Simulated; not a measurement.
# AlSiH (singlet): PBE, r2SCAN, PBE0 over a scan of the scale of all distances, cc-pVTZ, part 2 of 3

Gaussian basis; cc-pVTZ, all electrons in the functionals. Earlier steps stand in the parts before.

**11. r2SCAN, 1.000**

in.yaml reads:

```yaml
crystal:
  periodic: [false, false, false]
  atoms:
    - {symbol: Si, position_ang: [0.000000, 0.000000, 2.100805]}
    - {symbol: Al, position_ang: [0.000000, 0.000000, -0.252999]}
    - {symbol: H, position_ang: [0.000000, 0.000000, -1.847805]}
basis:
  gaussian: {orbitals: cc-pVTZ}
magnetization: {spin_polarized: true, initial_magnetization: 0}
hamiltonian: {xc: {name: r2SCAN}}
output: {forces: true}
```

Command:

```bash
$ dft run in.yaml --threads 1 --pin off --events-out ev --progress --plain --max-ram 2393MiB
```

What it wrote:

```text
Functional definition: r2SCAN
  name "r2SCAN"
  cite "Furness, Kaplan, Ning, Perdew & Sun, J. Phys. Chem. Lett. 11, 8208 (2020) doi:10.1021/acs.jpclett.0c02405"
  cite "Furness, Kaplan, Ning, Perdew & Sun, J. Phys. Chem. Lett. 11, 9248 (2020) doi:10.1021/acs.jpclett.0c03077"
  parent r2scan
  parameter k0 = 0.174
  parameter k1 = 0.065
  parameter a1 = 4.9479
  exchange = r2scan_x(k0 = k0, k1 = k1, a1 = a1)
  correlation = r2scan_c
608 factors; their error is unknown
mean field evaluation 1: about -14485.1190 eV, gradient 8.8e0 eV
mean field evaluation 2: about -14484.4754 eV, gradient 1.2e1 eV
mean field evaluation 4: about -14485.8050 eV, gradient 2.5e0 eV
mean field evaluation 8: about -14485.8166 eV, gradient 2.2e0 eV
mean field evaluation 16: about -14486.7588 eV, gradient 1.1e-5 eV
mean field evaluation 32: about -14485.8632 eV, gradient 2.3e-3 eV
mean field evaluation 64: about -14486.1667 eV, gradient 6.1e0 eV
mean field evaluation 96: about -14486.0131 eV, gradient 7.9e-1 eV
mean field -14486.75883308 eV, -532.3785676380 hartree, gradient 1.9e-5 eV, S^2 1.021386; 10 other end points of the search recorded, 0 dependent functions left out
the calculation of the forces begins
reference -14486.75884704 eV, -532.3785681509 hartree; 14, 14 occupied and 68, 68 virtual orbitals, 608 factors
Total energy: -14486.75884704 eV, -532.3785681509 hartree
Atom 0 at     0.000000     0.000000     2.100805 Å, force     0.000000     0.000000    -0.085681 eV/Å
Atom 1 at     0.000000     0.000000    -0.252999 Å, force    -0.000000    -0.000000     0.162772 eV/Å
Atom 2 at     0.000000     0.000000    -1.847805 Å, force    -0.000000     0.000000    -0.077091 eV/Å
Dipole moment:    -0.000000     0.000000    -0.365679 e Å
```

Run time: 27 s. Hardware: 1 thread of Arm Neoverse V2, shared host.

From the report: ⟨S²⟩ of the determinant 1.021 (pure singlet: 0.00). The determinant is far from a pure spin state, so its energy mixes those of several spin states (harmless only where they are near-degenerate, as at dissociation).

**12. r2SCAN, 1.121**

in.yaml reads:

```yaml
crystal:
  periodic: [false, false, false]
  atoms:
    - {symbol: Si, position_ang: [0.000000, 0.000000, 2.355002]}
    - {symbol: Al, position_ang: [0.000000, 0.000000, -0.283612]}
    - {symbol: H, position_ang: [0.000000, 0.000000, -2.071390]}
basis:
  gaussian: {orbitals: cc-pVTZ}
magnetization: {spin_polarized: true, initial_magnetization: 0}
hamiltonian: {xc: {name: r2SCAN}}
```

The command is unchanged.

What it wrote, shortened:

```text
Functional definition: r2SCAN
  name "r2SCAN"
  cite "Furness, Kaplan, Ning, Perdew & Sun, J. Phys. Chem. Lett. 11, 8208 (2020) doi:10.1021/acs.jpclett.0c02405"
  cite "Furness, Kaplan, Ning, Perdew & Sun, J. Phys. Chem. Lett. 11, 9248 (2020) doi:10.1021/acs.jpclett.0c03077"
  parent r2scan
[...]
608 factors; their error is unknown
[...]
mean field -14486.28984292 eV, -532.3613325673 hartree, gradient 3.4e-5 eV, S^2 1.021695; 10 other end points of the search recorded, 0 dependent functions left out
reference -14486.28985695 eV, -532.3613330831 hartree; 14, 14 occupied and 68, 68 virtual orbitals, 608 factors
Total energy: -14486.28985695 eV, -532.3613330831 hartree
```

Run time: 28 s. Hardware: 1 thread of Arm Neoverse V2, shared host.

From the report: ⟨S²⟩ of the determinant 1.022 (pure singlet: 0.00). The determinant is far from a pure spin state, so its energy mixes those of several spin states (harmless only where they are near-degenerate, as at dissociation).

From 1.000: +0.469 eV.

**13. r2SCAN, 1.326**

in.yaml reads:

```yaml
crystal:
  periodic: [false, false, false]
  atoms:
    - {symbol: Si, position_ang: [0.000000, 0.000000, 2.785667]}
    - {symbol: Al, position_ang: [0.000000, 0.000000, -0.335477]}
    - {symbol: H, position_ang: [0.000000, 0.000000, -2.450190]}
basis:
  gaussian: {orbitals: cc-pVTZ}
magnetization: {spin_polarized: true, initial_magnetization: 0}
hamiltonian: {xc: {name: r2SCAN}}
```

The command is unchanged.

What it wrote, shortened:

```text
Functional definition: r2SCAN
  name "r2SCAN"
  cite "Furness, Kaplan, Ning, Perdew & Sun, J. Phys. Chem. Lett. 11, 8208 (2020) doi:10.1021/acs.jpclett.0c02405"
  cite "Furness, Kaplan, Ning, Perdew & Sun, J. Phys. Chem. Lett. 11, 9248 (2020) doi:10.1021/acs.jpclett.0c03077"
  parent r2scan
[...]
608 factors; their error is unknown
[...]
mean field -14484.76336338 eV, -532.3052354788 hartree, gradient 2.4e-5 eV, S^2 1.022172; 19 other end points of the search recorded, 0 dependent functions left out
reference -14484.76337775 eV, -532.3052360069 hartree; 14, 14 occupied and 68, 68 virtual orbitals, 608 factors
Total energy: -14484.76337775 eV, -532.3052360069 hartree
```

It took 36 s on 1 thread of Arm Neoverse V2, shared host.

From the report: ⟨S²⟩ of the determinant 1.022 (pure singlet: 0.00). The determinant is far from a pure spin state, so its energy mixes those of several spin states (harmless only where they are near-degenerate, as at dissociation).

From 1.000: +1.995 eV.

**14. r2SCAN, 1.518**

in.yaml reads:

```yaml
crystal:
  periodic: [false, false, false]
  atoms:
    - {symbol: Si, position_ang: [0.000000, 0.000000, -3.189021]}
    - {symbol: Al, position_ang: [0.000000, 0.000000, 0.384053]}
    - {symbol: H, position_ang: [0.000000, 0.000000, 2.804968]}
basis:
  gaussian: {orbitals: cc-pVTZ}
magnetization: {spin_polarized: true, initial_magnetization: 0}
hamiltonian: {xc: {name: r2SCAN}}
```

Launched as before.

What it wrote, shortened:

```text
Functional definition: r2SCAN
  name "r2SCAN"
  cite "Furness, Kaplan, Ning, Perdew & Sun, J. Phys. Chem. Lett. 11, 8208 (2020) doi:10.1021/acs.jpclett.0c02405"
  cite "Furness, Kaplan, Ning, Perdew & Sun, J. Phys. Chem. Lett. 11, 9248 (2020) doi:10.1021/acs.jpclett.0c03077"
  parent r2scan
[...]
608 factors; their error is unknown
[...]
mean field -14483.52825901 eV, -532.2598462306 hartree, gradient 8.3e-7 eV, S^2 1.055928; 19 other end points of the search recorded, 0 dependent functions left out
reference -14483.52827390 eV, -532.2598467778 hartree; 14, 14 occupied and 68, 68 virtual orbitals, 608 factors
Total energy: -14483.52827390 eV, -532.2598467778 hartree
```

It took 56 s on 1 thread of Arm Neoverse V2, shared host.

From the report: ⟨S²⟩ of the determinant 1.056 (pure singlet: 0.00). The determinant is far from a pure spin state, so its energy mixes those of several spin states (harmless only where they are near-degenerate, as at dissociation).

From 1.000: +3.231 eV.

**15. r2SCAN, 1.747**

in.yaml reads:

```yaml
crystal:
  periodic: [false, false, false]
  atoms:
    - {symbol: Si, position_ang: [0.000000, 0.000000, -3.670106]}
    - {symbol: Al, position_ang: [0.000000, 0.000000, 0.441990]}
    - {symbol: H, position_ang: [0.000000, 0.000000, 3.228116]}
basis:
  gaussian: {orbitals: cc-pVTZ}
magnetization: {spin_polarized: true, initial_magnetization: 0}
hamiltonian: {xc: {name: r2SCAN}}
```

Launched as before.

What it wrote, shortened:

```text
Functional definition: r2SCAN
  name "r2SCAN"
  cite "Furness, Kaplan, Ning, Perdew & Sun, J. Phys. Chem. Lett. 11, 8208 (2020) doi:10.1021/acs.jpclett.0c02405"
  cite "Furness, Kaplan, Ning, Perdew & Sun, J. Phys. Chem. Lett. 11, 9248 (2020) doi:10.1021/acs.jpclett.0c03077"
  parent r2scan
[...]
608 factors; their error is unknown
[...]
mean field -14482.56972878 eV, -532.2246208944 hartree, gradient 1.9e-6 eV, S^2 1.425864; 24 other end points of the search recorded, 0 dependent functions left out
reference -14482.56974471 eV, -532.2246214797 hartree; 14, 14 occupied and 68, 68 virtual orbitals, 608 factors
Total energy: -14482.56974471 eV, -532.2246214797 hartree
```

Run time: 70 s. Hardware: 1 thread of Arm Neoverse V2, shared host.

From the report: ⟨S²⟩ of the determinant 1.426 (pure singlet: 0.00). The determinant is far from a pure spin state, so its energy mixes those of several spin states (harmless only where they are near-degenerate, as at dissociation).

From 1.000: +4.189 eV.

**16. r2SCAN, 1.973**

in.yaml reads:

```yaml
crystal:
  periodic: [false, false, false]
  atoms:
    - {symbol: Si, position_ang: [0.000000, 0.000000, 4.144888]}
    - {symbol: Al, position_ang: [0.000000, 0.000000, -0.499168]}
    - {symbol: H, position_ang: [0.000000, 0.000000, -3.645720]}
basis:
  gaussian: {orbitals: cc-pVTZ}
magnetization: {spin_polarized: true, initial_magnetization: 0}
hamiltonian: {xc: {name: r2SCAN}}
output: {forces: true}
```

Launched as before.

What it wrote:

```text
Functional definition: r2SCAN
  name "r2SCAN"
  cite "Furness, Kaplan, Ning, Perdew & Sun, J. Phys. Chem. Lett. 11, 8208 (2020) doi:10.1021/acs.jpclett.0c02405"
  cite "Furness, Kaplan, Ning, Perdew & Sun, J. Phys. Chem. Lett. 11, 9248 (2020) doi:10.1021/acs.jpclett.0c03077"
  parent r2scan
  parameter k0 = 0.174
  parameter k1 = 0.065
  parameter a1 = 4.9479
  exchange = r2scan_x(k0 = k0, k1 = k1, a1 = a1)
  correlation = r2scan_c
608 factors; their error is unknown
mean field evaluation 1: about -14477.8656 eV, gradient 1.2e1 eV
mean field evaluation 2: about -14454.5772 eV, gradient 2.3e1 eV
mean field evaluation 4: about -14476.0944 eV, gradient 1.4e1 eV
mean field evaluation 8: about -14480.5348 eV, gradient 4.7e-2 eV
mean field evaluation 16: about -14481.9933 eV, gradient 3.1e-1 eV
mean field evaluation 32: about -14482.0129 eV, gradient 1.8e-4 eV
mean field evaluation 64: about -14480.5348 eV, gradient 4.7e-2 eV
mean field evaluation 96: about -14481.4622 eV, gradient 2.3e-3 eV
mean field evaluation 128: about -14481.1146 eV, gradient 5.3e0 eV
mean field evaluation 160: about -14481.1146 eV, gradient 5.3e0 eV
mean field evaluation 192: about -14481.9897 eV, gradient 7.0e-1 eV
mean field evaluation 224: about -14481.8337 eV, gradient 5.4e-1 eV
mean field evaluation 256: about -14481.7416 eV, gradient 5.5e-1 eV
mean field evaluation 288: about -14482.0123 eV, gradient 6.4e-2 eV
mean field evaluation 320: about -14482.0045 eV, gradient 1.3e-1 eV
mean field evaluation 352: about -14481.1554 eV, gradient 3.3e-1 eV
mean field evaluation 384: about -14482.0123 eV, gradient 4.2e-2 eV
mean field -14482.01289513 eV, -532.2041576349 hartree, gradient 1.5e-6 eV, S^2 1.631882; 24 other end points of the search recorded, 0 dependent functions left out
the calculation of the forces begins
reference -14482.01291209 eV, -532.2041582583 hartree; 14, 14 occupied and 68, 68 virtual orbitals, 608 factors
Total energy: -14482.01291209 eV, -532.2041582583 hartree
Atom 0 at     0.000000     0.000000     4.144888 Å, force     0.000000     0.000000    -0.287982 eV/Å
Atom 1 at     0.000000     0.000000    -0.499168 Å, force     0.000000    -0.000000    -0.471140 eV/Å
Atom 2 at     0.000000     0.000000    -3.645720 Å, force    -0.000000     0.000000     0.759123 eV/Å
Dipole moment:    -0.000000     0.000000    -0.044515 e Å
```

Wall time 66 s (1 thread of Arm Neoverse V2, shared host).

From the report: ⟨S²⟩ of the determinant 1.632 (pure singlet: 0.00). The determinant is far from a pure spin state, so its energy mixes those of several spin states (harmless only where they are near-degenerate, as at dissociation).

From 1.000: +4.746 eV.

**17. r2SCAN, 2.399**

in.yaml reads:

```yaml
crystal:
  periodic: [false, false, false]
  atoms:
    - {symbol: Si, position_ang: [0.000000, 0.000000, 5.039830]}
    - {symbol: Al, position_ang: [0.000000, 0.000000, -0.606945]}
    - {symbol: H, position_ang: [0.000000, 0.000000, -4.432885]}
basis:
  gaussian: {orbitals: cc-pVTZ}
magnetization: {spin_polarized: true, initial_magnetization: 0}
hamiltonian: {xc: {name: r2SCAN}}
```

Same command.

What it wrote, shortened:

```text
Functional definition: r2SCAN
  name "r2SCAN"
  cite "Furness, Kaplan, Ning, Perdew & Sun, J. Phys. Chem. Lett. 11, 8208 (2020) doi:10.1021/acs.jpclett.0c02405"
  cite "Furness, Kaplan, Ning, Perdew & Sun, J. Phys. Chem. Lett. 11, 9248 (2020) doi:10.1021/acs.jpclett.0c03077"
  parent r2scan
[...]
608 factors; their error is unknown
[...]
mean field -14481.48371142 eV, -532.1847104924 hartree, gradient 2.1e-6 eV, S^2 1.834814; 20 other end points of the search recorded, 0 dependent functions left out
reference -14481.48373035 eV, -532.1847111883 hartree; 14, 14 occupied and 68, 68 virtual orbitals, 608 factors
Total energy: -14481.48373035 eV, -532.1847111883 hartree
```

Run time: 88 s. Hardware: 1 thread of Arm Neoverse V2, shared host.

From the report: ⟨S²⟩ of the determinant 1.835 (pure singlet: 0.00). The determinant is far from a pure spin state, so its energy mixes those of several spin states (harmless only where they are near-degenerate, as at dissociation).

From 1.000: +5.275 eV.

**18. PBE0, 0.874**

in.yaml reads:

```yaml
crystal:
  periodic: [false, false, false]
  atoms:
    - {symbol: Si, position_ang: [0.000000, 0.000000, 1.836103]}
    - {symbol: Al, position_ang: [0.000000, 0.000000, -0.221121]}
    - {symbol: H, position_ang: [0.000000, 0.000000, -1.614982]}
basis:
  gaussian: {orbitals: cc-pVTZ}
magnetization: {spin_polarized: true, initial_magnetization: 0}
hamiltonian: {xc: {name: PBE0}}
output: {forces: true, orbitals: {seedname: orbitals}}
```

Same command.

What it wrote, shortened:

```text
Functional definition: PBE0
  name "PBE0"
  cite "Adamo & Barone, J. Chem. Phys. 110, 6158 (1999) doi:10.1063/1.478522"
  cite "Perdew, Burke & Ernzerhof, Phys. Rev. Lett. 77, 3865 (1996) doi:10.1103/PhysRevLett.77.3865"
  parent pbe
[...]
629 factors; their error is unknown
[...]
mean field -14480.79390664 eV, -532.1593606342 hartree, gradient 5.4e-5 eV, S^2 1.012990; 5 other end points of the search recorded, 0 dependent functions left out
[...]
reference -14480.79393229 eV, -532.1593615769 hartree; 14, 14 occupied and 68, 68 virtual orbitals, 629 factors
Total energy: -14480.79393229 eV, -532.1593615769 hartree
Atom 0 at     0.000000     0.000000     1.836103 Å, force     0.000000    -0.000000     5.149502 eV/Å
Atom 1 at     0.000000     0.000000    -0.221121 Å, force    -0.000000     0.000000    -1.163060 eV/Å
Atom 2 at     0.000000     0.000000    -1.614982 Å, force     0.000000    -0.000000    -3.986442 eV/Å
Dipole moment:    -0.000000    -0.000000    -0.478914 e Å
```

It took 6.5 s on 1 thread of Arm Neoverse V2, shared host.

From the report: ⟨S²⟩ of the determinant 1.013 (pure singlet: 0.00). The determinant is far from a pure spin state, so its energy mixes those of several spin states (harmless only where they are near-degenerate, as at dissociation).

**19. PBE0, 1.000**

in.yaml reads:

```yaml
crystal:
  periodic: [false, false, false]
  atoms:
    - {symbol: Si, position_ang: [0.000000, 0.000000, 2.100805]}
    - {symbol: Al, position_ang: [0.000000, 0.000000, -0.252999]}
    - {symbol: H, position_ang: [0.000000, 0.000000, -1.847805]}
basis:
  gaussian: {orbitals: cc-pVTZ}
magnetization: {spin_polarized: true, initial_magnetization: 0}
hamiltonian: {xc: {name: PBE0}}
output: {forces: true, orbitals: {seedname: orbitals}}
```

Same command.

What it wrote, shortened:

```text
Functional definition: PBE0
  name "PBE0"
  cite "Adamo & Barone, J. Chem. Phys. 110, 6158 (1999) doi:10.1063/1.478522"
  cite "Perdew, Burke & Ernzerhof, Phys. Rev. Lett. 77, 3865 (1996) doi:10.1103/PhysRevLett.77.3865"
  parent pbe
[...]
629 factors; their error is unknown
[...]
mean field -14481.76021823 eV, -532.1948719305 hartree, gradient 2.5e-5 eV, S^2 1.012750; 5 other end points of the search recorded, 0 dependent functions left out
[...]
reference -14481.76024394 eV, -532.1948728751 hartree; 14, 14 occupied and 68, 68 virtual orbitals, 629 factors
Total energy: -14481.76024394 eV, -532.1948728751 hartree
Atom 0 at     0.000000     0.000000     2.100805 Å, force     0.000000    -0.000000    -0.124353 eV/Å
Atom 1 at     0.000000     0.000000    -0.252999 Å, force    -0.000000     0.000000     0.194915 eV/Å
Atom 2 at     0.000000     0.000000    -1.847805 Å, force     0.000000    -0.000000    -0.070562 eV/Å
Dipole moment:    -0.000000     0.000000    -0.374143 e Å
```

Wall time 9.5 s (1 thread of Arm Neoverse V2, shared host).

From the report: ⟨S²⟩ of the determinant 1.013 (pure singlet: 0.00). The determinant is far from a pure spin state, so its energy mixes those of several spin states (harmless only where they are near-degenerate, as at dissociation).

(Continued in part 3 of 3.)
